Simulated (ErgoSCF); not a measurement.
# A workflow on C3H4 (cyclopropene)

Wanted: the energy (HF/pcseg-0), then a single-point energy (HF/pcseg-1), then the energy (HF/pcseg-2) of C3H4 (cyclopropene). 

The results are computed with ErgoSCF 3.8.

**The experiment to reproduce.**

NIST CCCBDB quotes, for the gas: dipole moment 0.45 D.

The results are compared with them further down.

### 1 Starting point

C3H4: 7 atoms, total charge 0, spin state singlet. SMILES: `C1=CC1`. Geometry: relaxed at PBE0-D4/def2-TZVP.

Bond lengths: C1–C2 1.287 Å, C1–C3 1.498 Å, C2–C3 1.498 Å, C1–H4 1.076 Å, C2–H5 1.076 Å, C3–H6 1.091 Å, C3–H7 1.091 Å. Some angles: C1–C2–C3 64.6°, C2–C1–C3 64.6°, C1–C3–C2 50.9°, C1–C2–H5 149.8°, C3–C2–H5 145.6°, C2–C1–H4 149.8°, C3–C1–H4 145.6°, C1–C3–H6 119.6°, C1–C3–H7 119.6°, C2–C3–H6 119.6°.

### 2 The energy at HF/pcseg-0 (run 1)

File ergo.in:

```
set_nthreads(1)
basis = "pcseg-0"
scf.max_number_of_iterations = 70
spin_polarization = 0
tmpdir = "."
scf.use_diagonalization = 1
scf.output_mulliken_pop = 1
molecule_inline
C  -1.42124412 -0.46965363 -0.71180314
C  0.40623443 1.05529866 -1.21180577
C  0.64458558 -0.37191700 1.22159456
H  -3.20325586 -1.30678341 -1.22280398
H  1.26736372 2.42376273 -2.44600480
H  0.32208492 0.60097070 3.00946444
H  1.98423133 -1.93167804 1.36133980
EOF
run "HF"
```

The basis set pcseg-0 is read from a file made from the Basis Set Exchange's data (not shown).

On the command line:

```sh
$ ergo ergo.in
```

Log:

```text
[...]
INSC SCF_general constructor, number of basis functions: 35
[...]
INSC Energy   1 =        -66.58730973478
[...]
INDE E_LUMO =          0.16510773568
[...]
INSC Energy  11 =       -115.47769897581  ( diff     -0.000000000004206 )
[...]
RESC CONVERGED after  11 iterations.
RESC FINAL ENERGY:       -115.47769897581
[...]
INSC SCF: dipole_moment_x [atomic units] =      -0.09328970
INSC SCF: dipole_moment_y [atomic units] =       0.05383033
INSC SCF: dipole_moment_z [atomic units] =      -0.17679677
[...]
```

Run time: 1.1 s. Hardware: 1 thread of Arm Neoverse V2, shared host.

### 3 A single-point energy at HF/pcseg-1 (run 2)

Edit ergo.in of step 2 so:

```diff
@@ -1,3 +1,3 @@
 set_nthreads(1)
-basis = "pcseg-0"
+basis = "pcseg-1"
 scf.max_number_of_iterations = 70
```

The basis set pcseg-1 is read from a file made from the Basis Set Exchange's data (not shown).

On the command line:

```sh
$ ergo ergo.in
```

Log:

```text
[...]
INSC SCF_general constructor, number of basis functions: 62
[...]
INSC Energy   1 =        -33.05767966132
[...]
INDE E_LUMO =          0.15492716211
[...]
INSC Energy  13 =       -115.79199748329  ( diff     -0.000000000001279 )
[...]
RESC CONVERGED after  13 iterations.
RESC FINAL ENERGY:       -115.79199748329
[...]
INSC SCF: dipole_moment_x [atomic units] =      -0.08375671
INSC SCF: dipole_moment_y [atomic units] =       0.04832839
INSC SCF: dipole_moment_z [atomic units] =      -0.15872790
[...]
```

Run time: 8.4 s. Hardware: 1 thread of Arm Neoverse V2, shared host.

### 4 The energy at HF/pcseg-2 (run 3)

Edit ergo.in of step 3 so:

```diff
@@ -1,3 +1,3 @@
 set_nthreads(1)
-basis = "pcseg-1"
+basis = "pcseg-2"
 scf.max_number_of_iterations = 70
```

The basis set pcseg-2 is read from a file made from the Basis Set Exchange's data (not shown).

On the command line:

```sh
$ ergo ergo.in
```

Log:

```text
[...]
INSC SCF_general constructor, number of basis functions: 146
[...]
INSC Energy   1 =         -0.01119069547
[...]
INDE E_LUMO =          0.11292213053
[...]
INSC Energy  14 =       -115.86160210337  ( diff     -0.000000000000142 )
[...]
RESC CONVERGED after  14 iterations.
RESC FINAL ENERGY:       -115.86160210337
[...]
INSC SCF: dipole_moment_x [atomic units] =      -0.08655140
INSC SCF: dipole_moment_y [atomic units] =       0.04994091
INSC SCF: dipole_moment_z [atomic units] =      -0.16402455
[...]
```

Wall time 3.7 min (1 thread of Arm Neoverse V2, shared host).

### 5 Summary of results

| quantity | value |
| --- | --- |
| run 1, HF/pcseg-0: total energy | -115.47770 Eh |
| run 1, HF/pcseg-0: dipole moment | 0.53 D |
| run 2, HF/pcseg-1: total energy | -115.79200 Eh |
| run 2, HF/pcseg-1: dipole moment | 0.47 D |
| run 3, HF/pcseg-2: total energy | -115.86160 Eh |
| run 3, HF/pcseg-2: dipole moment | 0.49 D |

In words: Mulliken charges (run 1, HF/pcseg-0) run from -0.47 on C3 to +0.28 on H4; they depend strongly on the basis. Mulliken charges (run 2, HF/pcseg-1) run from -0.16 on C1 to +0.12 on H5. At HF/pcseg-2: The measured dipole moment is 0.45 D (NIST CCCBDB); the computed value is 0.04 D (8 %) too high.
